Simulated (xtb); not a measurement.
xtb input (GFN2-xTB):

```bash
xtb mol.xyz --gfn 2 --sp --chrg 0 --uhf 1
```
mol.xyz:
```
5

C     -0.01391223     1.10555582     0.01242075
S      0.00131840    -0.69162862    -0.00793970
H      1.03361851     1.42417014     0.04011488
H     -0.50619286     1.49393861     0.90330915
H     -0.46504668     1.51461421    -0.89091335
```

Output:

```
-----------------------------------------------------------
     |                   =====================                   |
     |                           x T B                           |
     |                   =====================                   |
     |                         S. Grimme                         |
     |          Mulliken Center for Theoretical Chemistry        |
     |                    University of Bonn                     |
      -----------------------------------------------------------

   xtb is free software: you can redistribute it and/or modify it under
   the terms of the GNU Lesser General Public License as published by
   the Free Software Foundation, either version 3 of the License, or
   (at your option) any later version.

   xtb is distributed in the hope that it will be useful,
   but WITHOUT ANY WARRANTY; without even the implied warranty of
   MERCHANTABILITY or FITNESS FOR A PARTICULAR PURPOSE.  See the
   GNU Lesser General Public License for more details.

   Cite this work as:
   * C. Bannwarth, E. Caldeweyher, S. Ehlert, A. Hansen, P. Pracht,
     J. Seibert, S. Spicher, S. Grimme, WIREs Comput. Mol. Sci., 2020, 11,
     e01493. DOI: 10.1002/wcms.1493

   for GFN2-xTB:
   * C. Bannwarth, S. Ehlert and S. Grimme., J. Chem. Theory Comput., 2019,
     15, 1652-1671. DOI: 10.1021/acs.jctc.8b01176
   for GFN1-xTB:
   * S. Grimme, C. Bannwarth, P. Shushkov, J. Chem. Theory Comput., 2017,
     13, 1989-2009. DOI: 10.1021/acs.jctc.7b00118
   for GFN0-xTB:
   * P. Pracht, E. Caldeweyher, S. Ehlert, S. Grimme, ChemRxiv, 2019, preprint.
     DOI: 10.26434/chemrxiv.8326202.v1
   for GFN-FF:
   * S. Spicher and S. Grimme, Angew. Chem. Int. Ed., 2020, 59, 15665-15673.
     DOI: 10.1002/anie.202004239

   for ALPB and GBSA implicit solvation:
   * S. Ehlert, M. Stahn, S. Spicher, S. Grimme, J. Chem. Theory Comput.,
     2021, 17, 4250-4261. DOI: 10.1021/acs.jctc.1c00471

   for ddCOSMO and CPCM-X implicit solvation:
   * M. Stahn, S. Ehlert, S. Grimme, J. Phys. Chem. A,
     2023, XX, XXXX-XXXX. DOI: 10.1021/acs.jpca.3c04382

   for DFT-D4:
   * E. Caldeweyher, C. Bannwarth and S. Grimme, J. Chem. Phys., 2017,
     147, 034112. DOI: 10.1063/1.4993215
   * E. Caldeweyher, S. Ehlert, A. Hansen, H. Neugebauer, S. Spicher,
     C. Bannwarth and S. Grimme, J. Chem. Phys., 2019, 150, 154122.
     DOI: 10.1063/1.5090222
   * E. Caldeweyher, J.-M. Mewes, S. Ehlert and S. Grimme, Phys. Chem. Chem. Phys.
     2020, 22, 8499-8512. DOI: 10.1039/D0CP00502A

   for sTDA-xTB:
   * S. Grimme and C. Bannwarth, J. Chem. Phys., 2016, 145, 054103.
     DOI: 10.1063/1.4959605

   in the mass-spec context:
   * V. Asgeirsson, C. Bauer and S. Grimme, Chem. Sci., 2017, 8, 4879.
[...]
        10                         -0.0042946              -0.1169
        11                          0.0084285               0.2294
        12                          0.0101097               0.2751
       ...                                ...                  ...
        16                          0.3158362               8.5943
      -------------------------------------------------------------
                  HL-Gap            0.2028586 Eh            5.5201 eV
             Fermi-level           -0.3309896 Eh           -9.0067 eV

 SCC (total)                   0 d,  0 h,  0 min,  0.004 sec
 SCC setup                      ...        0 min,  0.000 sec (  2.884%)
 Dispersion                     ...        0 min,  0.000 sec (  0.828%)
 classical contributions        ...        0 min,  0.000 sec (  0.420%)
 integral evaluation            ...        0 min,  0.001 sec ( 13.928%)
 iterations                     ...        0 min,  0.002 sec ( 51.898%)
 molecular gradient             ...        0 min,  0.001 sec ( 24.380%)
 printout                       ...        0 min,  0.000 sec (  5.058%)

         :::::::::::::::::::::::::::::::::::::::::::::::::::::
         ::                     SUMMARY                     ::
         :::::::::::::::::::::::::::::::::::::::::::::::::::::
         :: total energy              -6.865902155727 Eh    ::
         :: gradient norm              0.014396811229 Eh/a0 ::
         :: HOMO-LUMO gap              5.520063187553 eV    ::
         ::.................................................::
         :: SCC energy                -6.924517983339 Eh    ::
         :: -> isotropic ES            0.002653443152 Eh    ::
         :: -> anisotropic ES          0.000735520453 Eh    ::
         :: -> anisotropic XC          0.003509711658 Eh    ::
         :: -> dispersion             -0.001424774353 Eh    ::
         :: repulsion energy           0.058615827612 Eh    ::
         :: add. restraining           0.000000000000 Eh    ::
         :: total charge               0.000000000000 e     ::
         :::::::::::::::::::::::::::::::::::::::::::::::::::::

           -------------------------------------------------
          |                Property Printout                |
           -------------------------------------------------

    * Orbital Energies and Occupations

         #    Occupation            Energy/Eh            Energy/eV
      -------------------------------------------------------------
         1        2.0000           -0.7152360             -19.4626
         2        2.0000           -0.6144214             -16.7193
         3        2.0000           -0.5125103             -13.9461
         4        2.0000           -0.5100383             -13.8788
         5        2.0000           -0.4820504             -13.1173
         6        1.5229           -0.3818348             -10.3903
         7        1.4771           -0.3816607             -10.3855 (HOMO)
         8                         -0.1788021              -4.8655 (LUMO)
         9                         -0.0051399              -0.1399
        10                         -0.0042946              -0.1169
        11                          0.0084285               0.2294
        12                          0.0101097               0.2751
        13                          0.1314806               3.5778
        14                          0.1924653               5.2372
        15                          0.2185632               5.9474
        16                          0.3158362               8.5943
Note: The following floating-point exceptions are signalling: IEEE_DENORMAL
normal termination of xtb
      -------------------------------------------------------------
                  HL-Gap            0.2028586 Eh            5.5201 eV
             Fermi-level           -0.3309896 Eh           -9.0067 eV

     #   Z          covCN         q      C6AA      α(0)
     1   6 C        3.744    -0.052    21.585     6.628
     2  16 S        0.971    -0.147   145.300    20.388
     3   1 H        0.924     0.066     2.127     2.281
     4   1 H        0.925     0.067     2.123     2.279
     5   1 H        0.925     0.067     2.123     2.279

 Mol. C6AA /au·bohr⁶  :        442.040691
 Mol. C8AA /au·bohr⁸  :      15446.756589
 Mol. α(0) /au        :         33.853535

Wiberg/Mayer (AO) data.
largest (>0.10) Wiberg bond orders for each atom

 ---------------------------------------------------------------------------
     #   Z sym  total        # sym  WBO       # sym  WBO       # sym  WBO
 ---------------------------------------------------------------------------
     1   6 C    3.962 --     2 S    1.056     4 H    0.970     5 H    0.970
                             3 H    0.967
     2  16 S    1.086 --     1 C    1.056
     3   1 H    0.978 --     1 C    0.967
     4   1 H    0.980 --     1 C    0.970
     5   1 H    0.980 --     1 C    0.970
 ---------------------------------------------------------------------------

Topologies differ in total number of bonds
Writing topology from bond orders to xtbtopo.mol

molecular dipole:
                 x           y           z       tot (Debye)
 q only:        0.008       0.640       0.008
   full:        0.013       0.948       0.011       2.411
molecular quadrupole (traceless):
                xx          xy          yy          xz          yz          zz
 q only:       -0.365       0.007       0.703      -0.001       0.012      -0.338
  q+dip:        0.214      -0.034      -0.581      -0.004      -0.012       0.367
   full:       -0.018       0.006      -0.000      -0.001      -0.000       0.018

           -------------------------------------------------
          | TOTAL ENERGY               -6.865902155727 Eh   |
          | GRADIENT NORM               0.014396811229 Eh/α |
          | HOMO-LUMO GAP               5.520063187553 eV   |
           -------------------------------------------------

------------------------------------------------------------------------
------------------------------------------------------------------------
 total:
 SCF:
```
